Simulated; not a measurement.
Question: CdF₂ (fluorite, Fm-3m) is relaxed with HSE06 (plane waves, PAW). What lattice parameters of the conventional cell result?

Answer: a = 5.418 Å.

Question: Is it a metal or does it have a gap at this level?

Answer: A gap of 5.14 eV, indirect.

Measured, for comparison: gap (eV) 7.80 [indirect W–Γ; temperature not stated; as given in Giancarlo Cappellini, Jürgen Furthmüller, Emiliano Cadelano et al., Physical Review B (2013), arXiv:1302.2571] against 5.14. The calculation is for a static lattice.

The cell was relaxed with HSE06 under the symmetry of its start. The hybrid was solved on a coarse mesh, the path and, where they were found, the r²SCAN edge points; its band edges are the extreme levels among these. Spin–orbit coupling is left out wherever it is not named.

Potentials: the later of the program's two PAW sets.
